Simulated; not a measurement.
# SiO (singlet): from Hartree-Fock to the top rungs at distance Si1–O2 = 1.355 Å, 6-31G, part 2 of 2

Gaussian basis; 6-31G, core rule «outside noble gas», up to 6 orbitals frozen. Earlier steps stand in the parts before.

**9. CASSCF and MRCISD+Q, 2 electrons in 2 orbitals**

File in.yaml:

```yaml
crystal:
  periodic: [false, false, false]
  atoms:
    - {symbol: Si, position_ang: [0.000000, 0.000000, 0.000000]}
    - {symbol: O, position_ang: [0.000000, 0.000000, 1.355000]}
basis:
  gaussian: {orbitals: 6-31G}
correlation: {method: fic_mrcisd_q, electrons: outside_noble_gas, active_space: {window: {electrons: 2, orbitals: 2}}}
```

Command:

```sh
> dft run in.yaml --threads 1 --pin off --events-out ev --progress --plain --max-ram 2393MiB
```

Output:

```text
Functional definition: HF
  name "HF"
  cite "Fock, Z. Phys. 61, 126 (1930) doi:10.1007/BF01340294"
  parent pbe
  exchange = exact_x
  correlation = 0
218 factors; integrals over basis functions are off by at most 1.1e-4 eV
mean field evaluation 1: about -9890.8693 eV, gradient 4.5e1 eV
mean field evaluation 2: about -9890.8780 eV, gradient 4.5e1 eV
mean field evaluation 4: about -9895.2222 eV, gradient 1.4e0 eV
mean field evaluation 8: about -9895.2343 eV, gradient 4.0e-5 eV
mean field -9895.23424607 eV, -363.6431513124 hartree, gradient 1.8e-6 eV, S^2 0.000000; 0 other end points of the search recorded, 0 dependent functions left out
reference -9895.23424607 eV, -363.6431513124 hartree; 11, 11 occupied and 11, 11 virtual orbitals, 218 factors
state -9895.81484187 eV, -363.6644878145 hartree
contracted CI cycle   1: correlation 0.00000000 eV, 0.0000000000 hartree, residual 1.80e1 eV
contracted CI cycle   2: correlation -3.73101865 eV, -0.1371124064 hartree, residual 4.05e0 eV
contracted CI cycle   3: correlation -4.03689320 eV, -0.1483530887 hartree, residual 1.38e0 eV
contracted CI cycle   4: correlation -4.07072912 eV, -0.1495965359 hartree, residual 4.57e-1 eV
contracted CI cycle   5: correlation -4.07566693 eV, -0.1497779972 hartree, residual 1.96e-1 eV
contracted CI cycle   6: correlation -4.07639814 eV, -0.1498048685 hartree, residual 7.28e-2 eV
contracted CI cycle   7: correlation -4.07649747 eV, -0.1498085188 hartree, residual 2.60e-2 eV
contracted CI cycle   8: correlation -4.07651259 eV, -0.1498090746 hartree, residual 1.10e-2 eV
contracted CI cycle   9: correlation -4.07651546 eV, -0.1498091798 hartree, residual 5.70e-3 eV
contracted CI cycle  10: correlation -4.07651619 eV, -0.1498092068 hartree, residual 2.55e-3 eV
contracted CI cycle  11: correlation -4.07651634 eV, -0.1498092122 hartree, residual 9.84e-4 eV
state -9895.81484187 eV, -363.6644878145 hartree; corrected -9900.19540793 eV, -363.8254706478 hartree
Total energy: -9900.19540793 eV, -363.8254706478 hartree
```

Run time: 0.3 s. Hardware: 1 thread of Arm Neoverse V2, shared host.

From the report: 4 determinants; active occupations 1.96, 0.04.

**10. CASSCF and NEVPT2, 2 electrons in 2 orbitals**

File in.yaml:

```yaml
crystal:
  periodic: [false, false, false]
  atoms:
    - {symbol: Si, position_ang: [0.000000, 0.000000, 0.000000]}
    - {symbol: O, position_ang: [0.000000, 0.000000, 1.355000]}
basis:
  gaussian: {orbitals: 6-31G}
correlation: {method: sc_nevpt2, electrons: outside_noble_gas, active_space: {window: {electrons: 2, orbitals: 2}}}
```

Launched as before.

Output:

```text
Functional definition: HF
  name "HF"
  cite "Fock, Z. Phys. 61, 126 (1930) doi:10.1007/BF01340294"
  parent pbe
  exchange = exact_x
  correlation = 0
218 factors; integrals over basis functions are off by at most 1.1e-4 eV
mean field evaluation 1: about -9890.8693 eV, gradient 4.5e1 eV
mean field evaluation 2: about -9890.8780 eV, gradient 4.5e1 eV
mean field evaluation 4: about -9895.2222 eV, gradient 1.4e0 eV
mean field evaluation 8: about -9895.2343 eV, gradient 4.0e-5 eV
mean field -9895.23424607 eV, -363.6431513124 hartree, gradient 1.8e-6 eV, S^2 0.000000; 0 other end points of the search recorded, 0 dependent functions left out
reference -9895.23424607 eV, -363.6431513124 hartree; 11, 11 occupied and 11, 11 virtual orbitals, 218 factors
state -9895.81484187 eV, -363.6644878145 hartree
state -9895.81484187 eV, -363.6644878145 hartree; corrected -9900.15834537 eV, -363.8241086240 hartree
Total energy: -9900.15834537 eV, -363.8241086240 hartree
```

Wall time 0.18 s (1 thread of Arm Neoverse V2, shared host).

From the report: 4 determinants; active occupations 1.96, 0.04.

**11. CASSCF and MRCISD+Q, 10 electrons in 8 orbitals**

File in.yaml:

```yaml
crystal:
  periodic: [false, false, false]
  atoms:
    - {symbol: Si, position_ang: [0.000000, 0.000000, 0.000000]}
    - {symbol: O, position_ang: [0.000000, 0.000000, 1.355000]}
basis:
  gaussian: {orbitals: 6-31G}
correlation: {method: fic_mrcisd_q, electrons: outside_noble_gas, active_space: {window: {electrons: 10, orbitals: 8}, shells: [{species: O, l: s, shell: 2}, {species: O, l: p, shell: 2}, {species: Si, l: s, shell: 3}, {species: Si, l: p, shell: 3}]}}
```

Same command.

Output:

```text
Functional definition: HF
  name "HF"
  cite "Fock, Z. Phys. 61, 126 (1930) doi:10.1007/BF01340294"
  parent pbe
  exchange = exact_x
  correlation = 0
395 factors; integrals over basis functions are off by at most 4.8e-8 eV
mean field evaluation 1: about -9890.8689 eV, gradient 4.5e1 eV
mean field evaluation 2: about -9890.8778 eV, gradient 4.5e1 eV
mean field evaluation 4: about -9895.2224 eV, gradient 1.4e0 eV
mean field evaluation 8: about -9895.2343 eV, gradient 4.0e-5 eV
mean field -9895.23434475 eV, -363.6431549388 hartree, gradient 2.0e-6 eV, S^2 0.000000; 0 other end points of the search recorded, 0 dependent functions left out
reference -9895.23434475 eV, -363.6431549388 hartree; 11, 11 occupied and 11, 11 virtual orbitals, 395 factors
state -9898.40628323 eV, -363.7597215280 hartree
contracted CI cycle   1: correlation 0.00000000 eV, 0.0000000000 hartree, residual 1.16e1 eV
contracted CI cycle   2: correlation -1.65484741 eV, -0.0608145207 hartree, residual 2.96e0 eV
contracted CI cycle   3: correlation -1.77153657 eV, -0.0651027680 hartree, residual 8.03e-1 eV
contracted CI cycle   4: correlation -1.77936916 eV, -0.0653906104 hartree, residual 1.88e-1 eV
contracted CI cycle   5: correlation -1.77983211 eV, -0.0654076236 hartree, residual 5.09e-2 eV
contracted CI cycle   6: correlation -1.77986674 eV, -0.0654088963 hartree, residual 1.67e-2 eV
contracted CI cycle   7: correlation -1.77987030 eV, -0.0654090273 hartree, residual 5.03e-3 eV
contracted CI cycle   8: correlation -1.77987062 eV, -0.0654090390 hartree, residual 1.56e-3 eV
state -9898.40628323 eV, -363.7597215280 hartree; corrected -9900.24034638 eV, -363.8271221056 hartree
Total energy: -9900.24034638 eV, -363.8271221056 hartree
Checks for a lower state left out: starts, orbital_swaps
```

Run time: 1.9 s. Hardware: 1 thread of Arm Neoverse V2, shared host.

From the report: 792 determinants; active occupations 2.00, 1.99, 1.98, 1.96, 1.96, 0.05, 0.05, 0.02.

**12. CASSCF and NEVPT2, 10 electrons in 8 orbitals**

File in.yaml:

```yaml
crystal:
  periodic: [false, false, false]
  atoms:
    - {symbol: Si, position_ang: [0.000000, 0.000000, 0.000000]}
    - {symbol: O, position_ang: [0.000000, 0.000000, 1.355000]}
basis:
  gaussian: {orbitals: 6-31G}
correlation: {method: sc_nevpt2, electrons: outside_noble_gas, active_space: {window: {electrons: 10, orbitals: 8}, shells: [{species: O, l: s, shell: 2}, {species: O, l: p, shell: 2}, {species: Si, l: s, shell: 3}, {species: Si, l: p, shell: 3}]}}
```

Launched as before.

Output:

```text
Functional definition: HF
  name "HF"
  cite "Fock, Z. Phys. 61, 126 (1930) doi:10.1007/BF01340294"
  parent pbe
  exchange = exact_x
  correlation = 0
395 factors; integrals over basis functions are off by at most 4.8e-8 eV
mean field evaluation 1: about -9890.8689 eV, gradient 4.5e1 eV
mean field evaluation 2: about -9890.8778 eV, gradient 4.5e1 eV
mean field evaluation 4: about -9895.2224 eV, gradient 1.4e0 eV
mean field evaluation 8: about -9895.2343 eV, gradient 4.0e-5 eV
mean field -9895.23434475 eV, -363.6431549388 hartree, gradient 2.0e-6 eV, S^2 0.000000; 0 other end points of the search recorded, 0 dependent functions left out
reference -9895.23434475 eV, -363.6431549388 hartree; 11, 11 occupied and 11, 11 virtual orbitals, 395 factors
state -9898.40628323 eV, -363.7597215280 hartree
state -9898.40628323 eV, -363.7597215280 hartree; corrected -9899.77661887 eV, -363.8100804337 hartree
Total energy: -9899.77661887 eV, -363.8100804337 hartree
Checks for a lower state left out: starts, orbital_swaps
```

Wall time 1.3 s (1 thread of Arm Neoverse V2, shared host).

From the report: 792 determinants; active occupations 2.00, 1.99, 1.98, 1.96, 1.96, 0.05, 0.05, 0.02.

**13. Full CI**

File in.yaml:

```yaml
crystal:
  periodic: [false, false, false]
  atoms:
    - {symbol: Si, position_ang: [0.000000, 0.000000, 0.000000]}
    - {symbol: O, position_ang: [0.000000, 0.000000, 1.355000]}
basis:
  gaussian: {orbitals: 6-31G}
correlation: {method: fci, electrons: outside_noble_gas}
```

Launched as before.

Output:

```text
Functional definition: HF
  name "HF"
  cite "Fock, Z. Phys. 61, 126 (1930) doi:10.1007/BF01340294"
  parent pbe
  exchange = exact_x
  correlation = 0
395 factors; integrals over basis functions are off by at most 4.8e-8 eV
mean field evaluation 1: about -9890.8689 eV, gradient 4.5e1 eV
mean field evaluation 2: about -9890.8778 eV, gradient 4.5e1 eV
mean field evaluation 4: about -9895.2224 eV, gradient 1.4e0 eV
mean field evaluation 8: about -9895.2343 eV, gradient 4.0e-5 eV
mean field -9895.23434475 eV, -363.6431549388 hartree, gradient 2.0e-6 eV, S^2 0.000000; 0 other end points of the search recorded, 0 dependent functions left out
6 core orbitals not correlated: weight in the atoms' cores, before any rotation towards them, 1.000 or more for the frozen orbitals, at most 0.000 for the correlated occupied ones
reference -9895.23434475 eV, -363.6431549388 hartree; 5, 5 occupied and 11, 11 virtual orbitals, 395 factors
state -9900.31949754 eV, -363.8300308569 hartree
Total energy: -9900.31949754 eV, -363.8300308569 hartree
```

Wall time 21 s (1 thread of Arm Neoverse V2, shared host); peak memory 0.48 GiB.

From the report: 4,777,056 determinants, symmetry A1.

**14. How many determinants matter**

Natural occupations of the FCI state about the gap (report; correlated orbitals 1 to 10): 1.988, 1.974, 1.947, 1.944, 1.944, 0.065, 0.065, 0.027, 0.016, 0.008. The count of effectively unpaired electrons, Σ n²(2 − n)², is 0.07; a single determinant of this spin has 0.

**15. All levels against the top one**

The yardstick is full CI for this spin, exact in this basis with these frozen cores. Rows without a time come out of other runs: HF, MP2 and CCSD of CCSD(T), CCSDT of CCSDT(Q), CASSCF and MRCISD of the multireference runs. The times of RCCSD(T) include forces.

Differences are taken before rounding.

```
          method  energy from the lowest RHF (meV)  from FCI (meV)    time
             RHF                               0.0         +5085.3        
            RMP2                           -4960.8          +124.5        
            CISD                           -4566.8          +518.5  0.24 s
           RCCSD                           -4874.3          +211.0        
        RCCSD(T)                           -5054.1           +31.2  0.21 s
         BCCD(T)                           -5062.1           +23.1  0.18 s
          RCCSDT                           -5063.0           +22.3        
          CISDTQ                           -5053.0           +32.3   1.2 s
       RCCSDT(Q)                           -5088.6            -3.3  0.48 s
         RCCSDTQ                           -5085.6            -0.3   3.6 s
     CASSCF pair                            -580.6         +4504.7        
     NEVPT2 pair                           -4924.1          +161.2  0.18 s
     MRCISD pair                           -4657.1          +428.1        
   MRCISD+Q pair                           -4961.2          +124.1   0.3 s
  CASSCF valence                           -3172.0         +1913.2        
  NEVPT2 valence                           -4542.4          +542.9   1.3 s
  MRCISD valence                           -4951.9          +133.3        
MRCISD+Q valence                           -5006.1           +79.2   1.9 s
             FCI                           -5085.3               0    21 s
```

Among the levels timed on like hardware and quicker than the yardstick, those that no quicker one beats, quickest first: BCCD(T) (0.18 s, +23.1 meV); RCCSDT(Q) (0.48 s, -3.3 meV); RCCSDTQ (3.6 s, -0.3 meV). Runs this short are mostly start-up, so their order is noise.

**16. Summary of results**

The summary covers parts 1 to 2.

| quantity | value |
| --- | --- |
| FCI from the RHF energy | -5.0853 eV |
| RMP2 from FCI | +124.5 meV |
| RCCSD from FCI | +211.0 meV |
| RCCSD(T) from FCI | +31.2 meV |
| RCCSDT(Q) from FCI | -3.3 meV |
| NEVPT2 pair from FCI | +161.2 meV |
| MRCISD+Q pair from FCI | +124.1 meV |
| NEVPT2 valence from FCI | +542.9 meV |
| levels within 1 kcal/mol (43 meV) | RCCSD(T), BCCD(T), RCCSDT, CISDTQ, RCCSDT(Q), RCCSDTQ |
| T1 diagnostic | 0.024 |
| effectively unpaired electrons | 0.07 |

RCCSD(T) misses by +31.2 meV, 0.6 % of the correlation energy. RCCSDT(Q) falls below full CI, which methods that aren't variational can do. One determinant dominates. Of the multireference levels listed MRCISD+Q valence comes nearest in total energy (+79.2 meV), which doesn't show that its space is the better one. These misses are within one basis, not against nature.
